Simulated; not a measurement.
In the unnamed program at the PBE level (PAW), YGa2 in the hexagonal phase (P6/mmm; Y on 1a, Ga on 2d) relaxes to a = 4.215 Å, c = 4.121 Å. Against the elements it lies at -0.67 eV/atom, with no fitted shifts.

Electronic character: metallic (no gap).

Measured, for comparison: ΔH_f (eV/atom) -0.71 [room temperature; 298 K; as given in Amanda Wang, Ryan Kingsbury, Matthew McDermott et al., Scientific Reports (2021), doi:10.1038/s41598-021-94550-5] against -0.67. The calculation is for a static lattice.

The first step of the workflow began from a Materials Project structure, measured or hypothetical; the Crystallography Open Database files this formula in space group No. 191, but the cells were not matched. Whether it is the stable phase at ambient conditions was not checked. The cell was relaxed with PBE under the symmetry of its start; its stability against distortions is not shown here. The run is not spin-polarised. Axis ratios of metals converge slowly with the k-mesh, so a and c are less sure than the volume. The references are the lowest solids computed at this level, not always the standard phases. Spin–orbit coupling is left out wherever it is not named.

Potentials: the earlier of the program's two PAW sets.
